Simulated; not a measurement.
# H2S (singlet): one geometry, many settings at angle H2–S1–H3 = 141.0°

Aim: run H2S (singlet) at one geometry under a spread of methods and options, and see what each costs and gives.

The runs use an electronic-structure code, Gaussian basis; the settings change from run to run.

14 further runs of the same task are left out: 11 that didn't finish, 3 set aside as unsound or not needed. Runs told in other sessions of the task aren't counted.

## Step 1: What is computed

The geometry derives from a PBE0/def2-TZVP stationary point (not a proven minimum). One angle is set to the value named; bond lengths are kept.

3 atoms, charge 0, spin multiplicity 1.

Atoms are counted from 1 here; the program's logs count them from 0.

Bond lengths: S1–H2 1.341 Å, S1–H3 1.341 Å. Angles: H2–S1–H3 141.0°.

Coordinates:

```mol
H2S
  3D, bonds by distance, orders not assigned

  3  2  0  0  0  0  0  0  0  0999 V2000
    0.0000   -0.0265    0.0000 S   0  0
    0.0000    0.4212   -1.2643 H   0  0
    0.0000    0.4212    1.2643 H   0  0
  1  2  8  0
  1  3  8  0
M  END
```

## Step 2: MP2 on RHF/STO-3G

The input, in.yaml:

```yaml
crystal:
  periodic: [false, false, false]
  atoms:
    - {symbol: S, position_ang: [0.000000, -0.026481, 0.000000]}
    - {symbol: H, position_ang: [0.000000, 0.421221, -1.264264]}
    - {symbol: H, position_ang: [0.000000, 0.421216, 1.264266]}
basis:
  gaussian: {orbitals: STO-3G, point_charges: [{charge: -1.00, position_ang: [4.975, -0.215, 0.771]}]}
magnetization: {spin_polarized: false}
correlation: {method: mp2, electrons: outside_noble_gas}
accuracy: high
scf: {lower_state_search: off}
output: {forces: true}
```

Run with:

```console
> dft run in.yaml --threads 1 --pin off --events-out ev --progress --plain --max-ram 2393MiB
```

Standard output:

```text
Functional definition: HF
  name "HF"
  cite "Fock, Z. Phys. 61, 126 (1930) doi:10.1007/BF01340294"
  parent pbe
  exchange = exact_x
  correlation = 0
these checks for a lower state are left out or cut short: starts, cluster_reference, orbital_swaps, neighbouring_geometries, increment
163 factors; integrals over basis functions are off by at most 1.8e-8 eV
mean field evaluation 1: about -10726.7380 eV, gradient 1.1e1 eV
mean field evaluation 2: about -10726.7415 eV, gradient 1.1e1 eV
mean field evaluation 4: about -10727.2963 eV, gradient 5.4e-1 eV
mean field evaluation 8: about -10727.2990 eV, gradient 2.4e-6 eV
mean field -10727.29898249 eV, -394.2209663821 hartree, gradient 5.2e-8 eV, S^2 0.000000; 0 other end points of the search recorded, 0 dependent functions left out
5 core orbitals not correlated: weight in the atoms' cores, before any rotation towards them, 1.000 or more for the frozen orbitals, at most 0.000 for the correlated occupied ones
reference -10727.29898249 eV, -394.2209663821 hartree; 4, 4 occupied and 2, 2 virtual orbitals, 163 factors
second order -0.81541679 eV of doubles, -0.00000000 eV of singles
the calculation of the forces begins
Total energy: -10728.11439928 eV, -394.2509323965 hartree
Atom 0 at     0.000000    -0.026481     0.000000 Å, force    -0.453412    -7.383462    -0.013839 eV/Å
Atom 1 at     0.000000     0.421221    -1.264264 Å, force     0.201432     3.684555     0.837576 eV/Å
Atom 2 at     0.000000     0.421216     1.264266 Å, force     0.227151     3.661281    -0.834121 eV/Å
Dipole moment:     0.010169     0.343591     0.010842 e Å
Checks for a lower state left out: starts, cluster_reference, orbital_swaps, neighbouring_geometries, increment
```

Run time: 0.09 s. Hardware: 1 thread of INTEL XEON PLATINUM 8581C at 2.10GHz, shared host.

## Step 3: BCCD/STO-3G

The input, in.yaml:

```yaml
crystal:
  periodic: [false, false, false]
  atoms:
    - {symbol: S, position_ang: [0.000000, -0.026481, 0.000000]}
    - {symbol: H, position_ang: [0.000000, 0.421221, -1.264264]}
    - {symbol: H, position_ang: [0.000000, 0.421216, 1.264266]}
basis:
  gaussian: {orbitals: STO-3G}
magnetization: {spin_polarized: true, initial_magnetization: 0}
hamiltonian: {xc: {name: PBE0}}
correlation: {method: bccd, electrons: outside_noble_gas}
```

Same command.

Standard output (excerpt; [...] marks lines left out):

```text
Functional definition: PBE0
  name "PBE0"
  cite "Adamo & Barone, J. Chem. Phys. 110, 6158 (1999) doi:10.1063/1.478522"
  cite "Perdew, Burke & Ernzerhof, Phys. Rev. Lett. 77, 3865 (1996) doi:10.1103/PhysRevLett.77.3865"
  parent pbe
[...]
115 factors; integrals over basis functions are off by at most 1.6e-5 eV
[...]
mean field -10741.26997583 eV, -394.7343909176 hartree, gradient 1.9e-6 eV, S^2 0.000000; 0 other end points of the search recorded, 0 dependent functions left out
5 core orbitals not correlated: weight in the atoms' cores, before any rotation towards them, 0.999 or more for the frozen orbitals, at most 0.000 for the correlated occupied ones
reference -10727.31615929 eV, -394.2215976180 hartree; 4, 4 occupied and 2, 2 virtual orbitals, 115 factors
second order -0.81829080 eV of doubles, -0.00777509 eV of singles
cycle   1  -1.10278723 eV  change   -2.8e-1 eV  update   4.7e-2
[...]
cycle   8  -1.27708169 eV  change   -1.4e-6 eV  update   8.2e-7
Total energy: -10728.59324099 eV, -394.2685295046 hartree
```

Wall time 0.33 s (1 thread of INTEL XEON PLATINUM 8581C at 2.10GHz, shared host).

From the report: ⟨S²⟩ of the determinant 0.000 (pure singlet: 0.00); correlation -1.2771 eV; largest double amplitude 0.08.

## Step 4: CCSDT on RHF/cc-pVDZ

The input, in.yaml:

```yaml
crystal:
  periodic: [false, false, false]
  atoms:
    - {symbol: S, position_ang: [0.000000, -0.026481, 0.000000]}
    - {symbol: H, position_ang: [0.000000, 0.421221, -1.264264]}
    - {symbol: H, position_ang: [0.000000, 0.421216, 1.264266]}
basis:
  gaussian: {orbitals: cc-pVDZ}
magnetization: {spin_polarized: false}
correlation: {method: ccsdt, electrons: outside_noble_gas}
```

Same command.

Standard output (excerpt; [...] marks lines left out):

```text
Functional definition: HF
  name "HF"
  cite "Fock, Z. Phys. 61, 126 (1930) doi:10.1007/BF01340294"
  parent pbe
[...]
504 factors; integrals over basis functions are off by at most 2.0e-7 eV
[...]
mean field -10847.42421504 eV, -398.6354872545 hartree, gradient 2.7e-6 eV, S^2 0.000000; 0 other end points of the search recorded, 0 dependent functions left out
5 core orbitals not correlated: weight in the atoms' cores, before any rotation towards them, 1.000 or more for the frozen orbitals, at most 0.000 for the correlated occupied ones
reference -10847.42421504 eV, -398.6354872545 hartree; 4, 4 occupied and 19, 19 virtual orbitals, 504 factors
second order -4.01830679 eV of doubles, -0.00000000 eV of singles
cycle   1  -4.47681762 eV  change   -4.6e-1 eV  update   5.2e-2
[...]
cycle  13  -4.74442311 eV  change    2.5e-7 eV  update   2.5e-7
Total energy: -10852.16863815 eV, -398.8098415878 hartree
```

Run time: 0.51 s. Hardware: 1 thread of INTEL XEON PLATINUM 8581C at 2.10GHz, shared host.

From the report: correlation -4.7444 eV; T1 0.008; largest double amplitude 0.05.

## Step 5: MP2 on RHF/cc-pVDZ

Edit in.yaml of step 4 so:

```diff
@@ -9,2 +9,3 @@
 magnetization: {spin_polarized: false}
-correlation: {method: ccsdt, electrons: outside_noble_gas}
+correlation: {method: mp2, electrons: outside_noble_gas}
+output: {forces: true}
```

Launched as before.

Standard output (excerpt; [...] marks lines left out):

```text
Functional definition: HF
  name "HF"
  cite "Fock, Z. Phys. 61, 126 (1930) doi:10.1007/BF01340294"
  parent pbe
[...]
282 factors; integrals over basis functions are off by at most 1.3e-3 eV
[...]
mean field -10847.42420827 eV, -398.6354870059 hartree, gradient 2.7e-6 eV, S^2 0.000000; 0 other end points of the search recorded, 0 dependent functions left out
5 core orbitals not correlated: weight in the atoms' cores, before any rotation towards them, 1.000 or more for the frozen orbitals, at most 0.000 for the correlated occupied ones
reference -10847.42420827 eV, -398.6354870059 hartree; 4, 4 occupied and 19, 19 virtual orbitals, 282 factors
second order -4.01827764 eV of doubles, -0.00000000 eV of singles
[...]
Total energy: -10851.44248591 eV, -398.7831559853 hartree
Atom 0 at     0.000000    -0.026481     0.000000 Å, force    -0.000000    -4.497030    -0.000009 eV/Å
Atom 1 at     0.000000     0.421221    -1.264264 Å, force    -0.000000     2.248514     0.714269 eV/Å
Atom 2 at     0.000000     0.421216     1.264266 Å, force     0.000000     2.248516    -0.714260 eV/Å
Dipole moment:    -0.000000     0.271179     0.000001 e Å
```

Run time: 0.15 s. Hardware: 1 thread of INTEL XEON PLATINUM 8581C at 2.10GHz, shared host.

## Step 6: CCSD on UHF/cc-pVTZ-DK

The input, in.yaml:

```yaml
crystal:
  periodic: [false, false, false]
  atoms:
    - {symbol: S, position_ang: [0.000000, -0.026481, 0.000000]}
    - {symbol: H, position_ang: [0.000000, 0.421221, -1.264264]}
    - {symbol: H, position_ang: [0.000000, 0.421216, 1.264266]}
basis:
  gaussian: {orbitals: cc-pVTZ-DK, fitting: {mean_field: def2-universal-jkfit}}
magnetization: {spin_polarized: true, initial_magnetization: 0}
correlation: {method: ccsd, electrons: valence, diis_vectors: 1}
scf: {lower_state_search: off}
```

The command is unchanged.

Standard output (excerpt; [...] marks lines left out):

```text
Functional definition: HF
  name "HF"
  cite "Fock, Z. Phys. 61, 126 (1930) doi:10.1007/BF01340294"
  parent pbe
[...]
164 factors; integrals over basis functions are off by at most 1.1e0 eV
[...]
mean field -10877.33538784 eV, -399.7347025805 hartree, gradient 2.5e-6 eV, S^2 0.000000; 0 other end points of the search recorded, 0 dependent functions left out
5 core orbitals not correlated: weight in the atoms' cores, before any rotation towards them, 1.000 or more for the frozen orbitals, at most 0.000 for the correlated occupied ones
reference -10877.33538784 eV, -399.7347025805 hartree; 4, 4 occupied and 53, 53 virtual orbitals, 164 factors
second order -5.27821686 eV of doubles, -0.00000000 eV of singles
cycle   1  -5.76621245 eV  change   -4.9e-1 eV  update   5.0e-2
[...]
cycle  10  -5.95313529 eV  change    1.5e-6 eV  update   9.1e-6
Total energy: -10883.28852313 eV, -399.9534762672 hartree
Relativity: scalar
Checks for a lower state left out: stability, starts, cluster_reference, orbital_swaps, neighbouring_geometries, increment
```

It took 0.42 s on 1 thread of INTEL XEON PLATINUM 8581C at 2.10GHz, shared host.

From the report: ⟨S²⟩ of the determinant 0.000 (pure singlet: 0.00); correlation -5.9531 eV; T1 0.010; largest double amplitude 0.05.

## Step 7: CASSCF(10,7)/cc-pVDZ

The input, in.yaml:

```yaml
crystal:
  periodic: [false, false, false]
  atoms:
    - {symbol: S, position_ang: [0.000000, -0.026481, 0.000000]}
    - {symbol: H, position_ang: [0.000000, 0.421221, -1.264264]}
    - {symbol: H, position_ang: [0.000000, 0.421216, 1.264266]}
basis:
  gaussian: {orbitals: cc-pVDZ, fitting: {mean_field: def2-universal-jkfit}}
correlation: {active_space: {window: {electrons: 10, orbitals: 7}, states: [{multiplicity: 1, weights: [0.5, 1, 1, 1]}, {multiplicity: 3, weights: [1]}], root: 0}}
scf: {lower_state_search: full}
output: {forces: true}
```

Launched as before.

Standard output (excerpt; [...] marks lines left out):

```text
Functional definition: HF
  name "HF"
  cite "Fock, Z. Phys. 61, 126 (1930) doi:10.1007/BF01340294"
  parent pbe
[...]
164 factors; integrals over basis functions are off by at most 3.6e-1 eV
[...]
mean field -10847.42378927 eV, -398.6354716078 hartree, gradient 1.1e-6 eV, S^2 0.000000; 0 other end points of the search recorded, 0 dependent functions left out
reference -10847.42378927 eV, -398.6354716078 hartree; 9, 9 occupied and 19, 19 virtual orbitals, 164 factors
state -10847.82580623 eV, -398.6502454584 hartree
state -10843.26717138 eV, -398.4827187179 hartree
state -10842.04112838 eV, -398.4376624685 hartree
state -10839.57314694 eV, -398.3469658235 hartree
state -10844.38646265 eV, -398.5238519131 hartree
[...]
Total energy: -10847.82580623 eV, -398.6502454584 hartree
Atom 0 at     0.000000    -0.026481     0.000000 Å, force     0.000000    -5.471890    -0.000011 eV/Å
Atom 1 at     0.000000     0.421221    -1.264264 Å, force    -0.000000     2.735945    -0.115778 eV/Å
Atom 2 at     0.000000     0.421216     1.264266 Å, force     0.000000     2.735945     0.115789 eV/Å
Dipole moment:    -0.000000     0.282586     0.000001 e Å
```

Run time: 1.1 s. Hardware: 1 thread of INTEL XEON PLATINUM 8581C at 2.10GHz, shared host.

From the report: 441 determinants; active occupations (of the averaged states) 2.00, 1.99, 1.97, 1.77, 1.33, 0.69, 0.24.

## Step 8: NEVPT4(SD)(2,4)/def2-SVP

The input, in.yaml:

```yaml
crystal:
  periodic: [false, false, false]
  atoms:
    - {symbol: S, position_ang: [0.000000, -0.026481, 0.000000]}
    - {symbol: H, position_ang: [0.000000, 0.421221, -1.264264]}
    - {symbol: H, position_ang: [0.000000, 0.421216, 1.264266]}
basis:
  gaussian: {orbitals: def2-SVP, point_charges: [{charge: -0.50, position_ang: [4.160, 0.844, 0.611]}]}
correlation: {method: fic_nevpt4_sd, electrons: all, active_space: {window: {electrons: 2, orbitals: 4}, states: [{multiplicity: 1, weights: [0.5, 1, 1]}], root: 2}}
scf: {lower_state_search: off}
```

The command is unchanged.

Standard output (excerpt; [...] marks lines left out):

```text
Functional definition: HF
  name "HF"
  cite "Fock, Z. Phys. 61, 126 (1930) doi:10.1007/BF01340294"
  parent pbe
[...]
441 factors; integrals over basis functions are off by at most 1.8e-7 eV
[...]
mean field -10843.89841655 eV, -398.5059165499 hartree, gradient 2.3e-6 eV, S^2 0.000000; 0 other end points of the search recorded, 0 dependent functions left out
reference -10843.89841655 eV, -398.5059165499 hartree; 9, 9 occupied and 19, 19 virtual orbitals, 441 factors
state -10843.80690254 eV, -398.5025534719 hartree
state -10839.37769052 eV, -398.3397829326 hartree
state -10835.54394250 eV, -398.1988952912 hartree
state -10843.80690254 eV, -398.5025534719 hartree; corrected -10848.74502037 eV, -398.6840259550 hartree
state -10839.37769052 eV, -398.3397829326 hartree; corrected -10844.30009054 eV, -398.5206777966 hartree
state -10835.54394250 eV, -398.1988952912 hartree; corrected -10840.53989060 eV, -398.3824929975 hartree
Total energy: -10840.53989060 eV, -398.3824929975 hartree
Checks for a lower state left out: stability, starts, cluster_reference, orbital_swaps, neighbouring_geometries, increment
```

Wall time 0.39 s (1 thread of INTEL XEON PLATINUM 8581C at 2.10GHz, shared host).

From the report: 16 determinants; active occupations (of the averaged states) 1.20, 0.40, 0.40, 0.00.

## Step 9: BCCD on UHF/def2-SVP

The input, in.yaml:

```yaml
crystal:
  periodic: [false, false, false]
  atoms:
    - {symbol: S, position_ang: [0.000000, -0.026481, 0.000000]}
    - {symbol: H, position_ang: [0.000000, 0.421221, -1.264264]}
    - {symbol: H, position_ang: [0.000000, 0.421216, 1.264266]}
basis:
  gaussian: {orbitals: def2-SVP}
magnetization: {spin_polarized: true, initial_magnetization: 0}
correlation: {method: bccd, electrons: all}
output: {forces: true}
```

The command is unchanged.

Standard output (excerpt; [...] marks lines left out):

```text
Functional definition: HF
  name "HF"
  cite "Fock, Z. Phys. 61, 126 (1930) doi:10.1007/BF01340294"
  parent pbe
[...]
266 factors; integrals over basis functions are off by at most 9.8e-4 eV
[...]
mean field -10843.92936035 eV, -398.5070537137 hartree, gradient 1.6e-6 eV, S^2 0.000000; 0 other end points of the search recorded, 0 dependent functions left out
reference -10843.92936035 eV, -398.5070537137 hartree; 9, 9 occupied and 19, 19 virtual orbitals, 266 factors
second order -4.20132333 eV of doubles, -0.00000000 eV of singles
cycle   1  -4.63967467 eV  change   -4.4e-1 eV  update   4.5e-2
[...]
cycle  10  -4.79465167 eV  change   -5.2e-7 eV  update   8.0e-7
[...]
Total energy: -10848.72401203 eV, -398.6832539127 hartree
Atom 0 at     0.000000    -0.026481     0.000000 Å, force     0.000000    -4.527470    -0.000009 eV/Å
Atom 1 at     0.000000     0.421221    -1.264264 Å, force     0.000000     2.263733     0.847965 eV/Å
Atom 2 at     0.000000     0.421216     1.264266 Å, force    -0.000000     2.263737    -0.847956 eV/Å
Dipole moment:    -0.000000     0.291363     0.000001 e Å
```

Wall time 1.1 s (1 thread of INTEL XEON PLATINUM 8581C at 2.10GHz, shared host).

From the report: ⟨S²⟩ of the determinant 0.000 (pure singlet: 0.00); correlation -4.7947 eV; largest double amplitude 0.05.

## Step 10: MRCISD+Q(6,4)/cc-pVDZ

The input, in.yaml:

```yaml
crystal:
  periodic: [false, false, false]
  atoms:
    - {symbol: S, position_ang: [0.000000, -0.026481, 0.000000]}
    - {symbol: H, position_ang: [0.000000, 0.421221, -1.264264]}
    - {symbol: H, position_ang: [0.000000, 0.421216, 1.264266]}
basis:
  gaussian: {orbitals: cc-pVDZ}
hamiltonian: {pseudopotentials: {relativity: none}}
correlation: {method: fic_mrcisd_q, electrons: outside_noble_gas, active_space: {window: {electrons: 6, orbitals: 4}}}
accuracy: high
```

The command is unchanged.

Standard output (excerpt; [...] marks lines left out):

```text
Functional definition: HF
  name "HF"
  cite "Fock, Z. Phys. 61, 126 (1930) doi:10.1007/BF01340294"
  parent pbe
[...]
542 factors; integrals over basis functions are off by at most 3.4e-9 eV
[...]
mean field -10847.42421505 eV, -398.6354872548 hartree, gradient 9.2e-8 eV, S^2 0.000000; 0 other end points of the search recorded, 0 dependent functions left out
reference -10847.42421505 eV, -398.6354872548 hartree; 9, 9 occupied and 19, 19 virtual orbitals, 542 factors
state -10847.92479864 eV, -398.6538833624 hartree
contracted CI cycle   1: correlation 0.00000000 eV, 0.0000000000 hartree, residual 1.61e1 eV
contracted CI cycle   2: correlation -3.80526138 eV, -0.1398407766 hartree, residual 3.15e0 eV
contracted CI cycle   3: correlation -3.96164748 eV, -0.1455878597 hartree, residual 9.37e-1 eV
contracted CI cycle   4: correlation -3.97759039 eV, -0.1461737506 hartree, residual 3.14e-1 eV
contracted CI cycle   5: correlation -3.97934514 eV, -0.1462382367 hartree, residual 1.10e-1 eV
contracted CI cycle   6: correlation -3.97955254 eV, -0.1462458584 hartree, residual 4.42e-2 eV
contracted CI cycle   7: correlation -3.97958603 eV, -0.1462470892 hartree, residual 1.66e-2 eV
contracted CI cycle   8: correlation -3.97959089 eV, -0.1462472679 hartree, residual 6.00e-3 eV
contracted CI cycle   9: correlation -3.97959156 eV, -0.1462472922 hartree, residual 2.16e-3 eV
contracted CI cycle  10: correlation -3.97959163 eV, -0.1462472951 hartree, residual 7.23e-4 eV
contracted CI cycle  11: correlation -3.97959164 eV, -0.1462472954 hartree, residual 2.54e-4 eV
contracted CI cycle  12: correlation -3.97959164 eV, -0.1462472955 hartree, residual 8.74e-5 eV
contracted CI cycle  13: correlation -3.97959164 eV, -0.1462472955 hartree, residual 2.99e-5 eV
state -10847.92479864 eV, -398.6538833624 hartree; corrected -10852.17492919 eV, -398.8100727794 hartree
Total energy: -10852.17492919 eV, -398.8100727794 hartree
```

Run time: 0.99 s. Hardware: 1 thread of INTEL XEON PLATINUM 8581C at 2.10GHz, shared host.

From the report: 10 determinants; active occupations 2.00, 2.00, 1.97, 0.03.

## Step 11: All runs side by side


```
                                                                         level         correlated  functions  energy (eV)  from FCI (meV)    time
                                     MP2 on RHF/STO-3G (beside a point charge)  outside noble gas         11  -10728.1144                  0.09 s
                                                BCCD/STO-3G (on PBE0 orbitals)  outside noble gas         11  -10728.5932                  0.33 s
                                                          CCSDT on RHF/cc-pVDZ  outside noble gas         28  -10852.1686             8.9  0.51 s
                                                            MP2 on RHF/cc-pVDZ  outside noble gas         28  -10851.4425           735.1  0.15 s
                                                        CCSD on UHF/cc-pVTZ-DK            valence         62  -10883.2885                  0.42 s
                              CASSCF(10,7)/cc-pVDZ (lowest root of an average)                            28  -10847.8258                   1.1 s
NEVPT4(SD)(2,4)/def2-SVP (excited root 2 of an average, beside a point charge)                all         28  -10840.5399                  0.39 s
                                                          BCCD on UHF/def2-SVP                all         28  -10848.7240                   1.1 s
                                                         MRCISD+Q(6,4)/cc-pVDZ  outside noble gas         28  -10852.1749                  0.99 s
```

## Step 12: Outcome

```
quantity                                                    value
    runs                                                        9
quickest        MP2 on RHF/STO-3G (beside a point charge), 0.09 s
 slowest  CASSCF(10,7)/cc-pVDZ (lowest root of an average), 1.1 s
```

**Reading.** Total energies in different bases, with other cores or another treatment of relativity can't be set against each other. CASSCF(10,7)/cc-pVDZ (lowest root of an average) took 13 times as long as MP2 on RHF/STO-3G (beside a point charge); the jobs differ in more than the method. Among the correlated runs with a miss given, it spans +9 to +735 meV.

Hardware for the timed runs behind this: one thread of Intel Xeon Platinum 8581C. The machines were shared with other jobs. The program was a development build.
